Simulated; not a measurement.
# The cluster RuO₂+ (doublet): one molecule under many settings

Aim: run the cluster RuO₂+ (doublet) under a spread of inputs, and see what each costs and gives.

Computed with an electronic-structure code, Gaussian basis. Level: the settings change from run to run.

3 further runs of the same task are left out: 3 set aside as unsound or not needed. Runs told in other sessions of the task aren't counted.

### Step 1. The relaxed structure

An earlier PBE0-D4 in a triple-zeta def2 set relaxation fixed the geometry. Ru takes a core potential in def2 sets; no spin-orbit term is included.

3 atoms, charge 1, spin multiplicity 2.

Atoms are counted from 1 here; the program's logs count them from 0.

Bond lengths: Ru1–O2 1.629 Å, Ru1–O3 1.629 Å. Angles: O2–Ru1–O3 133.0°.

### Step 2. B97M-V/def2-SVP

Set apart from the defaults: density fitting with def2-universal-jkfit, a grid of angular degree 11.

File in.yaml:

```yaml
crystal:
  periodic: [false, false, false]
  atoms:
    - {symbol: Ru, position_ang: [0.196764, -0.256565, 0.288612]}
    - {symbol: O, position_ang: [-1.406459, -0.521604, 0.170008]}
    - {symbol: O, position_ang: [1.209695, 0.778169, -0.458620]}
basis:
  gaussian: {orbitals: def2-SVP, fitting: {mean_field: def2-universal-jkfit}, final_grid: {core_spheres: 5, valence_spheres: 4, degree: 11}}
total_charge: 1
magnetization: {spin_polarized: true, initial_magnetization: 1}
hamiltonian: {xc: {name: B97M-V}}
scf: {omitted_lower_state_checks: [starts]}
output: {forces: true}
```

Run with:

```sh
> dft run in.yaml --threads 4 --pin off --events-out ev --progress --plain --max-ram 3916MiB
```

What it wrote:

```text
Functional definition: B97M-V
  name "B97M-V"
  cite "Mardirossian & Head-Gordon, J. Chem. Phys. 142, 074111 (2015) doi:10.1063/1.4907719"
  cite "Becke, J. Chem. Phys. 107, 8554 (1997) doi:10.1063/1.475007"
  cite "Vydrov & Van Voorhis, J. Chem. Phys. 133, 244103 (2010) doi:10.1063/1.3521275"
  # Of w^i u^j: cxij and so on, Table III.
  parameter cx00 = 1.000
  parameter cx01 = 1.308
  parameter cx02 = 1.901
  parameter cx10 = 0.416
  parameter cx11 = 3.070
  parameter css00 = 1.000
  parameter css02 = -1.855
  parameter css10 = -5.668
  parameter css32 = -20.497
  parameter css42 = -20.364
  parameter cos00 = 1.000
  parameter cos01 = 1.573
  parameter cos03 = -6.298
  parameter cos10 = 2.535
  parameter cos32 = -6.427
  parameter b = 6.0
  parameter c = 0.01
  gx(w, u) = cx00 + cx01*u + cx02*u^2 + (cx10 + cx11*u)*w
  gss(w, u) = css00 + css02*u^2 + css10*w + (css32*w^3 + css42*w^4)*u^2
  gos(w, u) = cos00 + cos01*u + cos03*u^3 + cos10*w + cos32*w^3*u^2
  exchange = spin_sum(e_x_unif_s*gx(b97_w, b97_u_x))
  correlation = spin_sum(e_c_pw_mod_same_spin*gss(b97_w, b97_u_same))
      + integral(e_c_pw_mod_opposite_spin*gos(b97_w_opposite, b97_u_opposite)) + vv10(b, c)
these checks for a lower state are left out or cut short: starts
409 factors; integrals over basis functions are off by at most 9.5e-2 eV
mean field evaluation 1: about -6641.6071 eV, gradient 7.2e1 eV
mean field evaluation 2: about -6410.8120 eV, gradient 2.0e2 eV
mean field evaluation 4: about -6658.8063 eV, gradient 1.5e1 eV
mean field evaluation 8: about -6659.7239 eV, gradient 9.4e-2 eV
mean field evaluation 16: about -6659.7216 eV, gradient 2.4e-4 eV
mean field evaluation 32: about -6659.7260 eV, gradient 3.4e-4 eV
mean field -6659.72604947 eV, -244.7404181936 hartree, gradient 2.0e-7 eV, S^2 0.760782; 1 other end points of the search recorded, 0 dependent functions left out
the calculation of the forces begins
reference -6659.72611959 eV, -244.7404207703 hartree; 16, 15 occupied and 43, 44 virtual orbitals, 409 factors
Total energy: -6659.72611959 eV, -244.7404207703 hartree
Atom 0 at     0.196764    -0.256565     0.288612 Å, force     0.476601    -0.611979     0.690096 eV/Å
Atom 1 at    -1.406459    -0.521604     0.170008 Å, force    -0.813587     0.021241    -0.207827 eV/Å
Atom 2 at     1.209695     0.778169    -0.458620 Å, force     0.336986     0.590738    -0.482269 eV/Å
Dipole moment:     0.263915    -0.335764     0.404776 e Å
Checks for a lower state left out: starts
```

It took 9 s on 4 threads of Arm Neoverse V1, shared host.

Largest force 1.038 eV/Å, ⟨S²⟩ 0.761.

### Step 3. LC-wPBE/def2-TZVP

File in.yaml:

```yaml
crystal:
  periodic: [false, false, false]
  atoms:
    - {symbol: Ru, position_ang: [0.196764, -0.256565, 0.288612]}
    - {symbol: O, position_ang: [-1.406459, -0.521604, 0.170008]}
    - {symbol: O, position_ang: [1.209695, 0.778169, -0.458620]}
basis:
  gaussian: {orbitals: def2-TZVP}
total_charge: 1
magnetization: {spin_polarized: true, initial_magnetization: 1}
hamiltonian: {xc: {name: LC-wPBE}}
scf: {omitted_lower_state_checks: [starts]}
output: {forces: true}
```

Launched as before.

What it wrote:

```text
Functional definition: LC-wPBE
  name "LC-wPBE"
  cite "Vydrov & Scuseria, J. Chem. Phys. 125, 234109 (2006) doi:10.1063/1.2409292"
  cite "Heyd & Scuseria, J. Chem. Phys. 120, 7274 (2004) doi:10.1063/1.1668634"
  cite "Ernzerhof & Perdew, J. Chem. Phys. 109, 3313 (1998) doi:10.1063/1.476928"
  cite "Perdew, Burke & Ernzerhof, Phys. Rev. Lett. 77, 3865 (1996) doi:10.1103/PhysRevLett.77.3865"
  parent pbe
  parameter omega = 0.4/bohr
  exchange = pbe_x_sr(omega) + exact_x_lr(omega)
  correlation = pbe_c
these checks for a lower state are left out or cut short: starts
656 factors; their error is unknown
174 factors; integrals over basis functions are off by at most 6.5e-5 eV
mean field evaluation 1: about -6649.5241 eV, gradient 7.0e1 eV
mean field evaluation 2: about -6591.4250 eV, gradient 1.5e2 eV
mean field evaluation 4: about -6663.9440 eV, gradient 2.8e0 eV
mean field evaluation 8: about -6664.0027 eV, gradient 2.0e-1 eV
mean field evaluation 16: about -6664.0008 eV, gradient 7.8e-3 eV
mean field evaluation 32: about -6664.0008 eV, gradient 7.1e-5 eV
mean field -6664.00080094 eV, -244.8975124126 hartree, gradient 6.4e-6 eV, S^2 0.758903; 0 other end points of the search recorded, 0 dependent functions left out
the calculation of the forces begins
reference -6664.00080095 eV, -244.8975124128 hartree; 16, 15 occupied and 86, 87 virtual orbitals, 656 factors
Total energy: -6664.00080095 eV, -244.8975124128 hartree
Atom 0 at     0.196764    -0.256565     0.288612 Å, force    -0.373186     0.494574    -0.554940 eV/Å
Atom 1 at    -1.406459    -0.521604     0.170008 Å, force     0.977442     0.146526     0.086587 eV/Å
Atom 2 at     1.209695     0.778169    -0.458620 Å, force    -0.604256    -0.641100     0.468353 eV/Å
Dipole moment:     0.287463    -0.374984     0.421795 e Å
Checks for a lower state left out: starts
```

It took 3.5 s on 4 threads of Arm Neoverse V1, shared host.

Largest force 0.998 eV/Å, ⟨S²⟩ 0.759.

### Step 4. r2SCAN/def2-SVP

This run has atoms shaken by 0.15 Å, density fitting with def2-universal-jkfit, finite nuclei.

File in.yaml:

```yaml
crystal:
  periodic: [false, false, false]
  atoms:
    - {symbol: Ru, position_ang: [-0.004859, -0.443688, 0.504567]}
    - {symbol: O, position_ang: [-1.379472, -0.631989, -0.030707]}
    - {symbol: O, position_ang: [1.268551, 0.715506, -0.271161]}
basis:
  gaussian: {orbitals: def2-SVP, fitting: {mean_field: def2-universal-jkfit}, nuclear_model: gaussian}
total_charge: 1
magnetization: {spin_polarized: true, initial_magnetization: 1}
hamiltonian: {xc: {name: r2SCAN}}
scf: {omitted_lower_state_checks: [starts]}
output: {forces: true}
```

Launched as before.

What it wrote:

```text
Functional definition: r2SCAN
  name "r2SCAN"
  cite "Furness, Kaplan, Ning, Perdew & Sun, J. Phys. Chem. Lett. 11, 8208 (2020) doi:10.1021/acs.jpclett.0c02405"
  cite "Furness, Kaplan, Ning, Perdew & Sun, J. Phys. Chem. Lett. 11, 9248 (2020) doi:10.1021/acs.jpclett.0c03077"
  parent r2scan
  parameter k0 = 0.174
  parameter k1 = 0.065
  parameter a1 = 4.9479
  exchange = r2scan_x(k0 = k0, k1 = k1, a1 = a1)
  correlation = r2scan_c
these checks for a lower state are left out or cut short: starts
409 factors; integrals over basis functions are off by at most 9.4e-2 eV
mean field evaluation 1: about -6636.3621 eV, gradient 7.6e1 eV
mean field evaluation 2: about -6385.6171 eV, gradient 1.8e2 eV
mean field evaluation 4: about -6553.5752 eV, gradient 1.5e2 eV
mean field evaluation 8: about -6658.2259 eV, gradient 9.0e0 eV
mean field evaluation 16: about -6659.0208 eV, gradient 2.2e-5 eV
mean field -6659.02076604 eV, -244.7144995057 hartree, gradient 4.1e-6 eV, S^2 1.292237; 0 other end points of the search recorded, 0 dependent functions left out
the calculation of the forces begins
reference -6659.02079232 eV, -244.7145004715 hartree; 16, 15 occupied and 43, 44 virtual orbitals, 409 factors
Total energy: -6659.02079232 eV, -244.7145004715 hartree
Atom 0 at    -0.004859    -0.443688     0.504567 Å, force    14.619493     4.482203     2.491033 eV/Å
Atom 1 at    -1.379472    -0.631989    -0.030707 Å, force   -11.346323    -1.529430    -4.450334 eV/Å
Atom 2 at     1.268551     0.715506    -0.271161 Å, force    -3.273170    -2.952772     1.959301 eV/Å
Dipole moment:    -0.059253    -0.437489     0.531365 e Å
Checks for a lower state left out: starts
```

Run time: 2.3 s. Hardware: 4 threads of Arm Neoverse V1, shared host.

Largest force 15.493 eV/Å, ⟨S²⟩ 1.292. The spin excess of 0.54 shows a contaminated determinant.

### Step 5. The runs in one table

```csv
level,charge,multiplicity,geometry,functions,energy (eV),time
B97M-V/def2-SVP,1,2,relaxed,59,-6659.726,9 s
LC-wPBE/def2-TZVP,1,2,relaxed,102,-6664.001,3.5 s
r2SCAN/def2-SVP,1,2,shaken,59,-6659.021,2.3 s
```

### Step 6. Summary of results

```
                                         quantity                   value
                                             runs                       3
                                         quickest  r2SCAN/def2-SVP, 2.3 s
                                          slowest    B97M-V/def2-SVP, 9 s
spread of total energies, same state and geometry                  4.3 eV
```

What this shows: Run time spans a factor of 4, from r2SCAN/def2-SVP to B97M-V/def2-SVP. Total energies at one charge and spin differ by 4 eV between levels, so only differences within one level mean anything. At the PBE0-D4/def2-TZVP geometry and in the same state, the sound runs without point charges leave forces up to 1.04 eV/Å (B97M-V/def2-SVP), against 15.5 eV/Å where the atoms were moved.
